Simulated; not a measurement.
### Question
NaI (rock salt, Fm-3m) is relaxed with DFT-LDA with PAW potentials. What lattice parameters of the conventional cell result?

### Answer
a = 6.260 Å.

### Question
Is it a metal or does it have a gap at this level?

### Answer
A gap of 3.62 eV, direct.

Measured, for comparison: gap (eV) 5.90 [temperature not stated; as given in arXiv:2211.14644] against 3.62 (no spin–orbit coupling); a (Å) 6.409 [0 K or low temperature; as given in Klaus Doll, Hermann Stoll, Physical review. B, Condensed matter (1998), arXiv:cond-mat/9801031] against 6.260. The calculation is for a static lattice.

The LDA relaxation kept the symmetry of its start; phonons on a q-mesh show no instability. Spin–orbit coupling is left out wherever it is not named.

Potentials: the later of the program's two PAW sets.
